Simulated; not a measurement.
Rock-salt NaBr was calculated with r²SCAN+rVV10 (plane waves, PAW).

Numerical settings: plane-wave cutoff 560 eV, 10×10×10 k mesh, Fermi–Dirac smearing 0.01 eV, scalar-relativistic PAW data made under PBE.

The direct gap at Γ against volume; x = 100 ln(V/25.641 Å³). One gap is withheld.

| V (Å³/atom) | x | gap (eV) |
|---|---|---|
| 24.102 | -6.19 | ? |
| 24.615 | -4.08 | 5.139 |
| 25.128 | -2.02 | 5.064 |
| 25.641 | 0.00 | 4.992 |
| 26.154 | 1.98 | 4.924 |
| 26.667 | 3.92 | 4.859 |
| 27.179 | 5.83 | 4.798 |

Fit a straight line to the rows shown, give the volume deformation potential and predict the withheld gap.

Means of the 6 rows: x̄ = 0.938, ȳ = 4.9627 eV. Σ(x − x̄)(y − ȳ) = -2.3671 and Σ(x − x̄)² = 68.720, so the slope is -0.0344 eV per unit of x, and dE_g/d ln V = -3.4 eV. At x = -6.19: 4.9627 + (-0.0344) × (-6.19 − (0.938)) = 5.208 eV. The run gives 5.220 eV, 0.012 eV above the line, as the curve bends the same way over all rows.

Measured, for comparison: band gap 7.1 eV (temperature not stated, no zero-point or thermal correction; as tabulated in Aguado et al. (1998), arXiv:cond-mat/9809176).

Spin–orbit coupling is not included.
